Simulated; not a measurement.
## Zn: computed property card

Zn:
```
CELL_PARAMETERS angstrom
      2.59628     0.00000     0.00000
     -1.29814     2.24844     0.00000
      0.00000     0.00000     4.97972
ATOMIC_POSITIONS crystal
  Zn 0.33333 0.66667 0.75000
  Zn 0.66667 0.33333 0.25000
```

Space group P6_3/mmc (No. 194), hcp (Mg type); conventional cell a = b = 2.5963 Å, c = 4.9797 Å, α = β = 90.00°, γ = 120.00°.

Method: the unnamed program at the r²SCAN level (PAW). Structure relaxed to zero pressure with the same functional. Other levels are named where they apply.

Cell and energy:

```json
{
 "volume_per_atom": "14.53 Å³",
 "density": "7.47 g/cm³"
}
```

Electronic structure:

```json
{
 "electronic_character": "metallic (no gap)",
 "Density of states at the Fermi level": "0.19 states/eV per atom (mean over ±0.08 eV)"
}
```

Mechanics:

```json
{
 "Bulk modulus (Birch–Murnaghan fit)": "68.7 GPa",
 "Pressure derivative B′": "6.5",
 "Elastic constants (relaxed ions, GPa)": "C11 = 218, C12 = 49.5, C13 = 55.2, C33 = 59.1, C44 = 38.5",
 "mechanical_stability": "stable (all eigenvalues of C positive)",
 "hill_bulk_and_shear_moduli": "74.8 and 46.4 GPa",
 "Young's modulus": "115 GPa",
 "Poisson's ratio": "0.24",
 "debye_temperature_from_the_elastic_constants": "337 K"
}
```

Phonons:

```json
{
 "highest_zone_centre_frequency": "3.83 THz",
 "zone_centre_stability": "no imaginary mode at Γ"
}
```

Measured values beside these (the calculation is for a static lattice, so differences also hold thermal and zero-point effects unless the basis says static lattice):

| quantity | measured | r²SCAN | basis and source |
|---|---|---|---|
| V (Å³/atom) | 14.86 | 14.53 | static lattice; 0 K; as given in K. Lejaeghere, V. Van Speybroeck, G. Van Oost et al., Critical reviews in solid state and materials sciences (2013), arXiv:1204.2733 |
| B₀ (GPa) | 69.7 | 68.7 | static lattice; 0 K; zero-point energy and finite temperature contributions removed; as given in Vázquez-Parga, Fernández-Martínez, Viñes, J. Chem. Theory Comput. (2023), doi:10.1021/acs.jctc.3c00612 |
| C11 (GPa) | 177 | 218 | 0 K or low temperature; 0 K; extrapolated to 0 K; zero-point effects included; as given in Musanna Galib, Okan K. Orhan, Mauricio Ponga, The Journal of Physical Chemistry C (2023), arXiv:2209.08184 |
| C12 (GPa) | 34.8 | 49.5 | 0 K or low temperature; 0 K; extrapolated to 0 K; zero-point effects included; as given in Musanna Galib, Okan K. Orhan, Mauricio Ponga, The Journal of Physical Chemistry C (2023), arXiv:2209.08184 |
| C13 (GPa) | 52.8 | 55.2 | 0 K or low temperature; 0 K; extrapolated to 0 K; zero-point effects included; as given in Musanna Galib, Okan K. Orhan, Mauricio Ponga, The Journal of Physical Chemistry C (2023), arXiv:2209.08184 |
| C33 (GPa) | 68.5 | 59.1 | 0 K or low temperature; 0 K; extrapolated to 0 K; zero-point effects included; as given in Musanna Galib, Okan K. Orhan, Mauricio Ponga, The Journal of Physical Chemistry C (2023), arXiv:2209.08184 |
| C44 (GPa) | 45.9 | 38.5 | 0 K or low temperature; 0 K; extrapolated to 0 K; zero-point effects included; as given in Musanna Galib, Okan K. Orhan, Mauricio Ponga, The Journal of Physical Chemistry C (2023), arXiv:2209.08184 |

The cell was relaxed with r²SCAN under the symmetry of its start. As this level gives no gap, shear constants depend on the k-mesh and smearing (Fermi–Dirac, 0.1 eV here). As this level gives no gap, phonon frequencies hold no LO–TO term and depend on the k-mesh and smearing (Fermi–Dirac, 0.1 eV here). Axis ratios of metals converge slowly with the k-mesh, so a and c are less sure than the volume.

Potentials: the later of the program's two PAW sets.
